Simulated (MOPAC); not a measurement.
Input for MOPAC: PM3 on BeH, 2S+1 = 2, a spin state set in the input, which need not be the lowest, a point of a bond scan (R = 1.361 Å).

```
PM3 1SCF PRECISE CHARGE=0 UHF MS=0.5 THREADS=1
BeH

H      0.00000000 1     0.00000000 1     0.00000000 1
Be     0.00000000 1     0.00000000 1     1.36114800 1
```

Program output:

```
*******************************************************************************
 **                                                                           **
 **                              MOPAC v23.2.5                                **
 **                                                                           **
 *******************************************************************************
 ** MOPAC's Digital Object Identifier: https://doi.org/10.5281/zenodo.6511958 **
 **                                                                           **
 ** Please cite the open-source release paper for use of this MOPAC version:  **
 ** J. E. Moussa and J. J. P. Stewart (2026)                                  **
 ** MOPAC: An open-source semiempirical molecular orbital program             **
 ** J. Open Source Softw., 11(119), 8025, https://doi.org/10.21105/joss.08025 **
 *******************************************************************************

                              PM3 CALCULATION RESULTS

 *******************************************************************************
 *  PM3        - The PM3 Hamiltonian to be used
 *  UHF        - UNRESTRICTED HARTREE-FOCK CALCULATION
 *
 *
 *
 *                 CHARGE ON SYSTEM = 0
 *
 *
 *
 *  MS=        - IN MECI, MAGNETIC COMPONENT OF SPIN =  0.5
 *  PRECISE    - TIGHTER CRITERIA TO BE USED
 *  1SCF       - DO 1 SCF AND THEN STOP
 *  THREADS=1  - MULTI-THREADING NOT USED
 *  T=         - A TIME OF 172800.0 SECONDS REQUESTED
 *  DUMP=N     - RESTART FILE WRITTEN EVERY 7200.0 SECONDS REQUESTED
 *******************************************************************************
PM3 1SCF PRECISE CHARGE=0 UHF MS=0.5 THREADS=1
 BeH

   ATOM   CHEMICAL          X               Y               Z
  NUMBER   SYMBOL      (ANGSTROMS)     (ANGSTROMS)     (ANGSTROMS)

     1       H          0.00000000  *   0.00000000  *   0.00000000  *
     2      Be          0.00000000  *   0.00000000  *   1.36114800  *



          CARTESIAN COORDINATES

    NO.       ATOM           X           Y           Z

     1         H          0.0000      0.0000      0.0000
     2        Be          0.0000      0.0000      1.3611

  H: (PM3): J. J. P. STEWART, J. COMP. CHEM. 10, 209 (1989).
 Be: (PM3): J. J. P. STEWART, J. COMP. CHEM. 10, 209 (1989).

           Empirical Formula: H Be  =     2 atoms



      MOLECULAR POINT GROUP   :   C*v


          UHF CALCULATION, NO. OF ALPHA ELECTRONS =    2
                           NO. OF BETA  ELECTRONS =    1

 -------------------------------------------------------------------------------
 PM3 1SCF PRECISE CHARGE=0 UHF MS=0.5 THREADS=1
 BeH



     1SCF WAS SPECIFIED, SO BFGS WAS NOT USED
     SCF FIELD WAS ACHIEVED


                              PM3 CALCULATION
                                                       MOPAC v23.2.5 Linux




          FINAL HEAT OF FORMATION =         82.26975 KCAL/MOL =     344.21662 KJ/MOL


          COSMO AREA              =         61.48 SQUARE ANGSTROMS
          COSMO VOLUME            =         45.22 CUBIC ANGSTROMS

          IONIZATION POTENTIAL    =          7.467765 EV
          ALPHA SOMO LUMO (EV)    =         -7.468  3.054
          BETA  SOMO LUMO (EV)    =        -11.778  0.207
          NO. OF ALPHA ELECTRONS  =          2
          NO. OF BETA  ELECTRONS  =          1
          MOLECULAR WEIGHT        =         10.0201         POINT GROUP:  C*v

          MOLECULAR DIMENSIONS (Angstroms)

            Atom       Atom       Distance
           Be     2    H     1     1.36115
           Be     2    H     1     0.00000
            H     1   Be     2     0.00000


          SCF CALCULATIONS        =          1





   ATOM   CHEMICAL          X               Y               Z
  NUMBER   SYMBOL      (ANGSTROMS)     (ANGSTROMS)     (ANGSTROMS)

     1       H          0.00000000  *   0.00000000  *   0.00000000  *
     2      Be          0.00000000  *   0.00000000  *   1.36114800  *

                             CARTESIAN COORDINATES

   1    H        0.000000000     0.000000000     0.000000000
   2   Be        0.000000000     0.000000000     1.361148000


           Empirical Formula: H Be  =     2 atoms



      MOLECULAR POINT GROUP   :   C*v


          ALPHA EIGENVALUES
 -13.35516  -7.46777   3.05385   3.05385   3.32778


           BETA EIGENVALUES
 -11.77772   0.20708   2.86343   2.86343   4.26364


              NET ATOMIC CHARGES AND DIPOLE CONTRIBUTIONS

  ATOM NO.   TYPE          CHARGE      No. of ELECS.   s-Pop       p-Pop
    1          H          -0.222488        1.2225     1.22249
    2         Be           0.222488        1.7775     1.36208     0.41543
 DIPOLE           X         Y         Z       TOTAL
 POINT-CHG.     0.000     0.000     1.455     1.455
 HYBRID         0.000     0.000    -0.449     0.449
 SUM            0.000     0.000     1.006     1.006


          ATOMIC ORBITAL ELECTRON POPULATIONS

     Atom    s        px        py        pz
    1  H   1.22249
    2 Be   1.36208   0.00000   0.00000   0.41543


                    (SZ)    =    0.500000
                    (S**2)  =    0.756903


          ATOMIC ORBITAL SPIN POPULATIONS

    Atom   Total    s     px     py     pz
         Atomic
    1  H  0.2829  0.283
    2 Be  0.7171  0.429  0.000  0.000  0.288

 **********************
 *                    *
 * JOB ENDED NORMALLY *
 *                    *
 **********************




 == MOPAC DONE ==
```

The run finished.

Cost: roughly 0.03 core-seconds.
